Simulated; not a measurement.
Te2Pt (P-3m1): measured values beside static-lattice DFT from the program (plane waves, PAW), each functional on its own relaxed cell.

Basis and source of the measured values:
- a, c: temperature not stated; as given in arXiv:2312.15371

```tsv
quantity	measured	LDA	PBE	PBE+D3(BJ)
a (Å)	4.026	4.020	4.088	4.053
c (Å)	5.221	5.091	5.394	5.090
```

Where the basis is not the static lattice, differences also hold thermal and zero-point effects, which the calculations leave out.

Weakly bound layers, chains or molecules computed without a dispersion correction, so cells and soft constants are ill determined: Te2Pt, P-3m1 (Te on 2d, Pt on 1a) with LDA; Te2Pt, P-3m1 (Te on 2d, Pt on 1a) with PBE. All cells were relaxed under the symmetry of their starts (and spin orders); stability against distortions was not tested throughout. Rows with no word on spin ran without spin polarisation. Spin–orbit coupling is left out wherever it is not named.

Potentials: the later of the program's two PAW sets.

The program is a plane-wave DFT code.
